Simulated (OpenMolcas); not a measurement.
# TPSS/def2-TZVP run of CH4O (methanol)

Aim: energy and forces of CH4O (methanol). 

The results are computed with OpenMolcas 26.06.

## 1. The system as given

The species is CH4O (6 atoms), meant as a singlet with charge 0. As SMILES, `CO`. The shape is that of a PBE0-D4/def2-TZVP optimisation.

Bond lengths: C1–O2 1.409 Å, C1–H3 1.090 Å, C1–H4 1.097 Å, C1–H5 1.097 Å, O2–H6 0.959 Å. Angles: C1–O2–H6 108.5°, O2–C1–H3 107.0°, O2–C1–H4 112.4°, O2–C1–H5 112.4°, H3–C1–H4 108.1°, H3–C1–H5 108.1°, H4–C1–H5 108.6°.

## 2. Energy and forces at TPSS/def2-TZVP

run.inp

```
&GATEWAY
BasLib=$CurrDir
Coord
6
angstrom
C       -0.088400      -0.207400      -0.275700
O       -0.165000       0.316500       1.030100
H       -0.864700      -0.968400      -0.360900
H        0.878800      -0.683600      -0.479200
H       -0.272700       0.554400      -1.043400
H        0.512100       0.988500       1.129100
Basis=def2-TZVP
Group=NoSym
&SEWARD
GridInput
Grid=UltraFine
End of Grid
&SCF
KSDFT=2
1.0 MGGA_X_TPSS
1.0 MGGA_C_TPSS
Thresholds=1e-10 1e-07 1e-07 1e-05
PrOrbitals=1 1
&ALASKA
```

The basis set def2-TZVP is read from a file made from the Basis Set Exchange's data (not shown).

Command:

```bash
$ export MOLCAS_MEM=1860
$ pymolcas run.inp > run.log
```

What values should one expect? Wanted: total energy; dipole moment; HOMO energy; LUMO energy; HOMO–LUMO gap; largest force on an atom.

Computed results:

Level: TPSS/def2-TZVP.

| quantity | value |
| --- | --- |
| total energy | -115.78507 Eh |
| dipole moment | 1.62 D |
| HOMO energy | -6.29 eV |
| LUMO energy | 0.49 eV |
| HOMO–LUMO gap | 6.78 eV |
| largest force on an atom | 0.685 eV/Å |

Mulliken charges run from -0.45 on O2 to +0.30 on H6. The largest force is 0.69 eV/Å: the shape isn't a stationary point for this species at this level. The measured dipole moment is 1.70 D (NIST CCCBDB); the computed value is 0.08 D (5 %) too low.

**Sources of the measured values.**

NIST CCCBDB quotes, for the gas: dipole moment 1.7 D.

The OpenMolcas run behind this (6 atoms in its input) took 36 s (wall time) on one thread of Arm Neoverse V1. The host was shared, so the time is rough.
